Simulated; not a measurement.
**Al₂H₂ (triplet): from Hartree-Fock to the top rungs at distance Al1–Al2 = 2.758 Å, 6-31G**

Aim: climb from Hartree-Fock through coupled cluster and multireference methods for Al₂H₂ (triplet) at one geometry and basis, and see what each rung misses.

The runs use an electronic-structure code, Gaussian basis; 6-31G, core rule «outside noble gas», up to 10 orbitals frozen.

To be run: UHF; CCSD(T) on ROHF; CCSD(T) on UHF; BCCD(T) on ROHF; CISD; CCSDT(Q) on ROHF; CCSDT(Q) on UHF; CISDTQ; CASSCF and MRCISD+Q, 4 electrons in 4 orbitals; CASSCF and NEVPT2, 4 electrons in 4 orbitals; CASSCF and MRCISD+Q, 8 electrons in 10 orbitals; CASSCF and NEVPT2, 8 electrons in 10 orbitals; Full CI.

20 further runs of the same task are left out: 16 that didn't finish, 4 set aside as unsound or not needed.

## Step 1: The system

The geometry derives from a PBE0/def2-TZVP stationary point (not a proven minimum). One bond is set to the value named and the two fragments are kept rigid.

4 atoms, charge 0, spin multiplicity 3.

Atoms are counted from 1 here; the program's logs count them from 0.

Bond lengths: Al1–H3 1.575 Å, Al2–H4 1.575 Å.

In the tables R marks a restricted open-shell determinant and U an unrestricted one; 'pair' is the active space of 4 electrons in 4 orbitals; 'valence' is the active space of 8 electrons in 10 orbitals; energies count from the table's Hartree-Fock row.

## Step 2: UHF

in.yaml reads:

```yaml
crystal:
  periodic: [false, false, false]
  atoms:
    - {symbol: Al, position_ang: [0.000000, 0.000000, 1.379000]}
    - {symbol: Al, position_ang: [0.000000, 0.000000, -1.379000]}
    - {symbol: H, position_ang: [0.000000, 0.000000, 2.953543]}
    - {symbol: H, position_ang: [0.000000, 0.000000, -2.953543]}
basis:
  gaussian: {orbitals: 6-31G}
magnetization: {spin_polarized: true, initial_magnetization: 2}
hamiltonian: {xc: hf}
output: {orbitals: {seedname: orbitals}}
```

Launch:

```sh
$ dft run in.yaml --threads 1 --pin off --events-out ev --progress --plain --max-ram 2393MiB
```

The log of the run:

```text
Functional definition: HF
  name "HF"
  cite "Fock, Z. Phys. 61, 126 (1930) doi:10.1007/BF01340294"
  parent pbe
  exchange = exact_x
  correlation = 0
340 factors; integrals over basis functions are off by at most 1.4e-4 eV
mean field evaluation 1: about -13191.8821 eV, gradient 5.3e0 eV
mean field evaluation 2: about -13191.8862 eV, gradient 5.3e0 eV
mean field evaluation 4: about -13192.3791 eV, gradient 3.2e-1 eV
mean field evaluation 8: about -13192.3809 eV, gradient 2.1e-4 eV
mean field evaluation 16: about -13192.8107 eV, gradient 8.7e-2 eV
mean field evaluation 32: about -13192.8157 eV, gradient 1.3e-5 eV
mean field evaluation 64: about -13192.8135 eV, gradient 1.7e-2 eV
mean field evaluation 96: about -13189.0191 eV, gradient 4.3e0 eV
mean field evaluation 128: about -13192.3775 eV, gradient 1.4e-1 eV
mean field evaluation 160: about -13192.3809 eV, gradient 2.9e-2 eV
mean field -13192.81572602 eV, -484.8270355197 hartree, gradient 9.2e-6 eV, S^2 2.029968; 5 other end points of the search recorded, 0 dependent functions left out
reference -13192.81572602 eV, -484.8270355197 hartree; 15, 13 occupied and 15, 17 virtual orbitals, 340 factors
Total energy: -13192.81572602 eV, -484.8270355197 hartree
```

Wall time 1.1 s (1 thread of Arm Neoverse N1, shared host).

From the report: ⟨S²⟩ of the determinant 2.030 (pure triplet: 2.00).

## Step 3: CCSD(T) on ROHF

Edit in.yaml of step 2 so:

```diff
@@ -9,4 +9,4 @@
   gaussian: {orbitals: 6-31G}
-magnetization: {spin_polarized: true, initial_magnetization: 2}
-hamiltonian: {xc: hf}
-output: {orbitals: {seedname: orbitals}}
+magnetization: {spin_polarized: false, initial_magnetization: 2}
+correlation: {method: ccsd_t, electrons: outside_noble_gas}
+output: {forces: true}
```

The command is unchanged.

The log of the run, cut to the lines that bear on the results:

```text
Functional definition: HF
  name "HF"
  cite "Fock, Z. Phys. 61, 126 (1930) doi:10.1007/BF01340294"
  parent pbe
[...]
340 factors; integrals over basis functions are off by at most 1.4e-4 eV
[...]
mean field -13192.72446480 eV, -484.8236817315 hartree, gradient 5.8e-7 eV, S^2 2.000000; 16 other end points of the search recorded, 0 dependent functions left out
[...]
determinant -13192.72446480 eV, -484.8236817315 hartree, with singles and doubles -13195.31934800 eV, -484.9190419304 hartree
determinant -13192.72283972 eV, -484.8236220111 hartree, with singles and doubles -13195.31823602 eV, -484.9190010657 hartree
determinant -13192.29145003 eV, -484.8077687324 hartree, with singles and doubles -13194.64124581 eV, -484.8941221344 hartree
determinant -13191.58283002 eV, -484.7817274274 hartree, with singles and doubles -13193.81919706 eV, -484.8639124002 hartree
[...]
10 core orbitals not correlated: weight in the atoms' cores, before any rotation towards them, 1.000 or more for the frozen orbitals, at most 0.000 for the correlated occupied ones
reference -13192.72283972 eV, -484.8236220111 hartree; 5, 3 occupied and 15, 17 virtual orbitals, 340 factors
second order -1.79540348 eV of doubles, -0.03677260 eV of singles
cycle   1  -2.59501944 eV  change    2.3e-7 eV  update   1.3e-6
cycle   2  -2.59501857 eV  change    8.7e-7 eV  update   7.9e-7
perturbative correction -0.07866923 eV, -0.0028910410 hartree
[...]
Total energy: -13195.39652753 eV, -484.9218782256 hartree
Atom 0 at     0.000000     0.000000     1.379000 Å, force    -0.000000     0.000000    -2.845951 eV/Å
Atom 1 at     0.000000     0.000000    -1.379000 Å, force     0.000000     0.000000     2.845951 eV/Å
Atom 2 at     0.000000     0.000000     2.953543 Å, force    -0.000000     0.000000     0.540290 eV/Å
Atom 3 at     0.000000     0.000000    -2.953543 Å, force     0.000000     0.000000    -0.540290 eV/Å
Dipole moment:     0.000000    -0.000000    -0.000000 e Å
```

Wall time 4.5 s (1 thread of Arm Neoverse N1, shared host).

From the report: correlation -2.6737 eV; T1 0.028; largest double amplitude 0.14.

## Step 4: CCSD(T) on UHF

Edit in.yaml of step 3 so:

```diff
@@ -9,3 +9,3 @@
   gaussian: {orbitals: 6-31G}
-magnetization: {spin_polarized: false, initial_magnetization: 2}
+magnetization: {spin_polarized: true, initial_magnetization: 2}
 correlation: {method: ccsd_t, electrons: outside_noble_gas}
```

Same command.

The log of the run, cut to the lines that bear on the results:

```text
Functional definition: HF
  name "HF"
  cite "Fock, Z. Phys. 61, 126 (1930) doi:10.1007/BF01340294"
  parent pbe
[...]
340 factors; integrals over basis functions are off by at most 1.4e-4 eV
[...]
mean field -13192.81572602 eV, -484.8270355197 hartree, gradient 3.2e-6 eV, S^2 2.029968; 18 other end points of the search recorded, 0 dependent functions left out
determinant -13192.81572602 eV, -484.8270355197 hartree, with singles and doubles -13195.32219382 eV, -484.9191465123 hartree
determinant -13192.81311132 eV, -484.8269394309 hartree, with singles and doubles -13195.32011561 eV, -484.9190701394 hartree
determinant -13192.38087690 eV, -484.8110551092 hartree, with singles and doubles -13194.64357356 eV, -484.8942076776 hartree
determinant -13191.70772331 eV, -484.7863171710 hartree, with singles and doubles -13193.81521778 eV, -484.8637661644 hartree
[...]
10 core orbitals not correlated: weight in the atoms' cores, before any rotation towards them, 1.000 or more for the frozen orbitals, at most 0.000 for the correlated occupied ones
reference -13192.81311132 eV, -484.8269394309 hartree; 5, 3 occupied and 15, 17 virtual orbitals, 340 factors
second order -1.77421586 eV of doubles, -0.00000000 eV of singles
cycle   1  -2.50678588 eV  change   -1.9e-6 eV  update   1.2e-6
cycle   2  -2.50678706 eV  change   -1.2e-6 eV  update   6.7e-7
perturbative correction -0.07585615 eV, -0.0027876621 hartree
[...]
Total energy: -13195.39575452 eV, -484.9218498183 hartree
Atom 0 at     0.000000     0.000000     1.379000 Å, force     0.000000    -0.000000    -2.847540 eV/Å
Atom 1 at     0.000000     0.000000    -1.379000 Å, force     0.000000     0.000000     2.847540 eV/Å
Atom 2 at     0.000000     0.000000     2.953543 Å, force     0.000000     0.000000     0.539570 eV/Å
Atom 3 at     0.000000     0.000000    -2.953543 Å, force    -0.000000    -0.000000    -0.539570 eV/Å
Dipole moment:     0.000000     0.000000     0.000000 e Å
```

Run time: 4.2 s. Hardware: 1 thread of Arm Neoverse N1, shared host.

From the report: ⟨S²⟩ of the determinant 2.029 (pure triplet: 2.00); correlation -2.5826 eV; T1 0.019; largest double amplitude 0.14.

## Step 5: BCCD(T) on ROHF

Edit in.yaml of step 4 so:

```diff
@@ -9,4 +9,3 @@
   gaussian: {orbitals: 6-31G}
-magnetization: {spin_polarized: true, initial_magnetization: 2}
-correlation: {method: ccsd_t, electrons: outside_noble_gas}
-output: {forces: true}
+magnetization: {spin_polarized: false, initial_magnetization: 2}
+correlation: {method: bccd_t, electrons: outside_noble_gas}
```

Launched as before.

The log of the run, cut to the lines that bear on the results:

```text
Functional definition: HF
  name "HF"
  cite "Fock, Z. Phys. 61, 126 (1930) doi:10.1007/BF01340294"
  parent pbe
[...]
340 factors; integrals over basis functions are off by at most 1.4e-4 eV
[...]
mean field -13192.72446480 eV, -484.8236817315 hartree, gradient 5.8e-7 eV, S^2 2.000000; 16 other end points of the search recorded, 0 dependent functions left out
[...]
determinant -13192.72446480 eV, -484.8236817315 hartree, with singles and doubles -13195.31934800 eV, -484.9190419304 hartree
determinant -13192.72283972 eV, -484.8236220111 hartree, with singles and doubles -13195.31823602 eV, -484.9190010657 hartree
determinant -13192.29145003 eV, -484.8077687324 hartree, with singles and doubles -13194.64124581 eV, -484.8941221344 hartree
determinant -13191.58283002 eV, -484.7817274274 hartree, with singles and doubles -13193.81919706 eV, -484.8639124002 hartree
determinant -13190.45069342 eV, -484.7401221746 hartree, with singles and doubles -13193.55648608 eV, -484.8542579497 hartree
determinant -13190.25060350 eV, -484.7327690057 hartree, with singles and doubles -13192.79640941 eV, -484.8263256471 hartree
determinant -13192.72446480 eV, -484.8236817315 hartree, with singles and doubles -13195.31818920 eV, -484.9189993452 hartree
determinant -13192.72283972 eV, -484.8236220111 hartree, with singles and doubles -13195.31785939 eV, -484.9189872248 hartree
10 core orbitals not correlated: weight in the atoms' cores, before any rotation towards them, 1.000 or more for the frozen orbitals, at most 0.000 for the correlated occupied ones
reference -13192.72283972 eV, -484.8236220111 hartree; 5, 3 occupied and 15, 17 virtual orbitals, 340 factors
second order -1.79540348 eV of doubles, -0.03677260 eV of singles
cycle   1  -2.59440602 eV  change    6.1e-4 eV  update   6.1e-3
[...]
cycle   9  -2.59047663 eV  change    3.1e-6 eV  update   2.3e-6
perturbative correction -0.08160411 eV, -0.0029988956 hartree
Total energy: -13195.39492046 eV, -484.9218191669 hartree
```

It took 4.2 s on 1 thread of Arm Neoverse N1, shared host.

From the report: correlation -2.6721 eV; largest double amplitude 0.14.

## Step 6: CISD

Edit in.yaml of step 5 so:

```diff
@@ -10,2 +10,2 @@
 magnetization: {spin_polarized: false, initial_magnetization: 2}
-correlation: {method: bccd_t, electrons: outside_noble_gas}
+correlation: {active_space: {ras: {orbitals: [3, 2, 15], electrons: 8, max_holes: 2, max_particles: 2}, fixed_orbitals: true}}
```

Same command.

The log of the run, cut to the lines that bear on the results:

```text
Functional definition: HF
  name "HF"
  cite "Fock, Z. Phys. 61, 126 (1930) doi:10.1007/BF01340294"
  parent pbe
[...]
340 factors; integrals over basis functions are off by at most 1.4e-4 eV
[...]
mean field -13192.72446480 eV, -484.8236817315 hartree, gradient 5.8e-7 eV, S^2 2.000000; 13 other end points of the search recorded, 0 dependent functions left out
reference -13192.72446480 eV, -484.8236817315 hartree; 15, 13 occupied and 15, 17 virtual orbitals, 340 factors
state -13195.14510046 eV, -484.9126384513 hartree
Total energy: -13195.14510046 eV, -484.9126384513 hartree
```

It took 2.3 s on 1 thread of Arm Neoverse N1, shared host.

From the report: 4,846 determinants.

## Step 7: CCSDT(Q) on ROHF

Edit in.yaml of step 6 so:

```diff
@@ -10,2 +10,2 @@
 magnetization: {spin_polarized: false, initial_magnetization: 2}
-correlation: {active_space: {ras: {orbitals: [3, 2, 15], electrons: 8, max_holes: 2, max_particles: 2}, fixed_orbitals: true}}
+correlation: {method: ccsdt_q, electrons: outside_noble_gas}
```

The command is unchanged.

The log of the run, cut to the lines that bear on the results:

```text
Functional definition: HF
  name "HF"
  cite "Fock, Z. Phys. 61, 126 (1930) doi:10.1007/BF01340294"
  parent pbe
[...]
589 factors; integrals over basis functions are off by at most 8.3e-8 eV
[...]
mean field -13192.72458863 eV, -484.8236862822 hartree, gradient 5.2e-7 eV, S^2 2.000000; 16 other end points of the search recorded, 0 dependent functions left out
[...]
determinant -13192.72458863 eV, -484.8236862822 hartree, with singles and doubles -13195.31946013 eV, -484.9190460510 hartree
determinant -13192.72296414 eV, -484.8236265835 hartree, with singles and doubles -13195.31834855 eV, -484.9190052012 hartree
determinant -13192.29154552 eV, -484.8077722413 hartree, with singles and doubles -13194.64134083 eV, -484.8941256264 hartree
determinant -13191.58293480 eV, -484.7817312778 hartree, with singles and doubles -13193.81929767 eV, -484.8639160974 hartree
determinant -13190.45077176 eV, -484.7401250535 hartree, with singles and doubles -13193.55657995 eV, -484.8542613994 hartree
determinant -13190.25068795 eV, -484.7327721091 hartree, with singles and doubles -13192.79650151 eV, -484.8263290319 hartree
determinant -13192.72458863 eV, -484.8236862822 hartree, with singles and doubles -13195.31830193 eV, -484.9190034878 hartree
determinant -13192.72296414 eV, -484.8236265835 hartree, with singles and doubles -13195.31797159 eV, -484.9189913483 hartree
[...]
10 core orbitals not correlated: weight in the atoms' cores, before any rotation towards them, 1.000 or more for the frozen orbitals, at most 0.000 for the correlated occupied ones
reference -13192.72296414 eV, -484.8236265835 hartree; 5, 3 occupied and 15, 17 virtual orbitals, 589 factors
second order -1.79540990 eV of doubles, -0.03677004 eV of singles
cycle   1  -2.30685555 eV  change   -4.7e-1 eV  update   8.7e-2
[...]
cycle  16  -2.70787433 eV  change    9.6e-8 eV  update   4.1e-7
perturbative correction -0.01099790 eV, -0.0004041654 hartree
Total energy: -13195.44183638 eV, -484.9235432952 hartree
```

Run time: 9.5 s. Hardware: 1 thread of Arm Neoverse N1, shared host.

From the report: correlation -2.7189 eV; T1 0.028; largest double amplitude 0.15.

## Step 8: CCSDT(Q) on UHF

Edit in.yaml of step 7 so:

```diff
@@ -9,3 +9,3 @@
   gaussian: {orbitals: 6-31G}
-magnetization: {spin_polarized: false, initial_magnetization: 2}
+magnetization: {spin_polarized: true, initial_magnetization: 2}
 correlation: {method: ccsdt_q, electrons: outside_noble_gas}
```

Launched as before.

The log of the run, cut to the lines that bear on the results:

```text
Functional definition: HF
  name "HF"
  cite "Fock, Z. Phys. 61, 126 (1930) doi:10.1007/BF01340294"
  parent pbe
[...]
589 factors; integrals over basis functions are off by at most 8.3e-8 eV
[...]
mean field -13192.81584674 eV, -484.8270399559 hartree, gradient 2.8e-6 eV, S^2 2.029968; 18 other end points of the search recorded, 0 dependent functions left out
determinant -13192.81584674 eV, -484.8270399559 hartree, with singles and doubles -13195.32230648 eV, -484.9191506526 hartree
determinant -13192.81323262 eV, -484.8269438887 hartree, with singles and doubles -13195.32022854 eV, -484.9190742894 hartree
determinant -13192.38097204 eV, -484.8110586056 hartree, with singles and doubles -13194.64366866 eV, -484.8942111725 hartree
determinant -13191.70782729 eV, -484.7863209923 hartree, with singles and doubles -13193.81531861 eV, -484.8637698698 hartree
determinant -13190.56419008 eV, -484.7442930999 hartree, with singles and doubles -13193.55806493 eV, -484.8543159715 hartree
determinant -13190.33987578 eV, -484.7360497015 hartree, with singles and doubles -13192.80011716 eV, -484.8264619044 hartree
determinant -13192.81584674 eV, -484.8270399559 hartree, with singles and doubles -13195.32050006 eV, -484.9190842676 hartree
determinant -13192.81323262 eV, -484.8269438887 hartree, with singles and doubles -13195.32000844 eV, -484.9190662011 hartree
10 core orbitals not correlated: weight in the atoms' cores, before any rotation towards them, 1.000 or more for the frozen orbitals, at most 0.000 for the correlated occupied ones
reference -13192.81323262 eV, -484.8269438887 hartree; 5, 3 occupied and 15, 17 virtual orbitals, 589 factors
second order -1.77422229 eV of doubles, -0.00000000 eV of singles
cycle   1  -2.22854029 eV  change   -4.5e-1 eV  update   8.4e-2
[...]
cycle  16  -2.61752703 eV  change    3.1e-7 eV  update   4.3e-7
perturbative correction -0.01106019 eV, -0.0004064545 hartree
Total energy: -13195.44181984 eV, -484.9235426875 hartree
```

Wall time 9 s (1 thread of Arm Neoverse N1, shared host).

From the report: ⟨S²⟩ of the determinant 2.029 (pure triplet: 2.00); correlation -2.6286 eV; T1 0.019; largest double amplitude 0.15.

## Step 9: CISDTQ

Edit in.yaml of step 8 so:

```diff
@@ -9,3 +9,3 @@
   gaussian: {orbitals: 6-31G}
-magnetization: {spin_polarized: true, initial_magnetization: 2}
-correlation: {method: ccsdt_q, electrons: outside_noble_gas}
+magnetization: {spin_polarized: false, initial_magnetization: 2}
+correlation: {active_space: {ras: {orbitals: [3, 2, 15], electrons: 8, max_holes: 4, max_particles: 4}, fixed_orbitals: true}}
```

Same command.

The log of the run, cut to the lines that bear on the results:

```text
Functional definition: HF
  name "HF"
  cite "Fock, Z. Phys. 61, 126 (1930) doi:10.1007/BF01340294"
  parent pbe
[...]
340 factors; integrals over basis functions are off by at most 1.4e-4 eV
[...]
mean field -13192.72446480 eV, -484.8236817315 hartree, gradient 5.8e-7 eV, S^2 2.000000; 13 other end points of the search recorded, 0 dependent functions left out
reference -13192.72446480 eV, -484.8236817315 hartree; 15, 13 occupied and 15, 17 virtual orbitals, 340 factors
state -13195.43496829 eV, -484.9232908976 hartree
Total energy: -13195.43496829 eV, -484.9232908976 hartree
```

Run time: 12 s. Hardware: 1 thread of Arm Neoverse N1, shared host.

From the report: 483,834 determinants.

## Step 10: CASSCF and MRCISD+Q, 4 electrons in 4 orbitals

Edit in.yaml of step 9 so:

```diff
@@ -10,2 +10,2 @@
 magnetization: {spin_polarized: false, initial_magnetization: 2}
-correlation: {active_space: {ras: {orbitals: [3, 2, 15], electrons: 8, max_holes: 4, max_particles: 4}, fixed_orbitals: true}}
+correlation: {method: fic_mrcisd_q, electrons: outside_noble_gas, active_space: {window: {electrons: 4, orbitals: 4}}}
```

The command is unchanged.

The log of the run, cut to the lines that bear on the results:

```text
Functional definition: HF
  name "HF"
  cite "Fock, Z. Phys. 61, 126 (1930) doi:10.1007/BF01340294"
  parent pbe
[...]
340 factors; integrals over basis functions are off by at most 1.4e-4 eV
[...]
mean field -13192.72446480 eV, -484.8236817315 hartree, gradient 5.9e-6 eV, S^2 2.000000; 13 other end points of the search recorded, 0 dependent functions left out
reference -13192.72283972 eV, -484.8236220111 hartree; 15, 13 occupied and 15, 17 virtual orbitals, 340 factors
state -13193.21415267 eV, -484.8416774288 hartree
contracted CI cycle   1: correlation 0.00000000 eV, 0.0000000000 hartree, residual 7.25e0 eV
contracted CI cycle   2: correlation -1.80940711 eV, -0.0664944848 hartree, residual 1.82e0 eV
contracted CI cycle   3: correlation -1.95194773 eV, -0.0717327561 hartree, residual 8.27e-1 eV
[...]
contracted CI cycle   4: correlation -2.08107929 eV, -0.0764782534 hartree, residual 3.80e-1 eV
contracted CI cycle   5: correlation -2.08922890 eV, -0.0767777460 hartree, residual 2.32e-1 eV
contracted CI cycle   6: correlation -2.09185840 eV, -0.0768743784 hartree, residual 1.11e-1 eV
contracted CI cycle   7: correlation -2.09242962 eV, -0.0768953701 hartree, residual 4.08e-2 eV
contracted CI cycle   8: correlation -2.09250126 eV, -0.0768980029 hartree, residual 1.55e-2 eV
contracted CI cycle   9: correlation -2.09251046 eV, -0.0768983410 hartree, residual 5.70e-3 eV
contracted CI cycle  10: correlation -2.09251175 eV, -0.0768983885 hartree, residual 2.05e-3 eV
contracted CI cycle  11: correlation -2.09251190 eV, -0.0768983939 hartree, residual 7.68e-4 eV
state -13193.03476877 eV, -484.8350851921 hartree; corrected -13195.40739515 eV, -484.9222776035 hartree
state -13193.21415267 eV, -484.8416774288 hartree; corrected -13195.43699778 eV, -484.9233654798 hartree
[...]
Total energy: -13195.43699778 eV, -484.9233654798 hartree
```

Run time: 7.5 s. Hardware: 1 thread of Arm Neoverse N1, shared host.

From the report: 20 determinants; active occupations 1.96, 1.00, 1.00, 0.04.

## Step 11: CASSCF and NEVPT2, 4 electrons in 4 orbitals

Edit in.yaml of step 10 so:

```diff
@@ -10,2 +10,2 @@
 magnetization: {spin_polarized: false, initial_magnetization: 2}
-correlation: {method: fic_mrcisd_q, electrons: outside_noble_gas, active_space: {window: {electrons: 4, orbitals: 4}}}
+correlation: {method: sc_nevpt2, electrons: outside_noble_gas, active_space: {window: {electrons: 4, orbitals: 4}}}
```

Launched as before.

The log of the run, cut to the lines that bear on the results:

```text
Functional definition: HF
  name "HF"
  cite "Fock, Z. Phys. 61, 126 (1930) doi:10.1007/BF01340294"
  parent pbe
[...]
340 factors; integrals over basis functions are off by at most 1.4e-4 eV
[...]
mean field -13192.72446480 eV, -484.8236817315 hartree, gradient 5.9e-6 eV, S^2 2.000000; 13 other end points of the search recorded, 0 dependent functions left out
reference -13192.72283972 eV, -484.8236220111 hartree; 15, 13 occupied and 15, 17 virtual orbitals, 340 factors
state -13193.21415267 eV, -484.8416774288 hartree
state -13193.21415267 eV, -484.8416774288 hartree; corrected -13194.51196673 eV, -484.8893712158 hartree
state -13193.03476877 eV, -484.8350851921 hartree
state -13193.03476877 eV, -484.8350851921 hartree; corrected -13194.47089590 eV, -484.8878618906 hartree
state -13193.21415267 eV, -484.8416774288 hartree; corrected -13194.51196673 eV, -484.8893712158 hartree
[...]
Total energy: -13194.51196673 eV, -484.8893712158 hartree
```

Wall time 7 s (1 thread of Arm Neoverse N1, shared host).

From the report: 20 determinants; active occupations 1.96, 1.00, 1.00, 0.04.

[end of part 1 of 2]
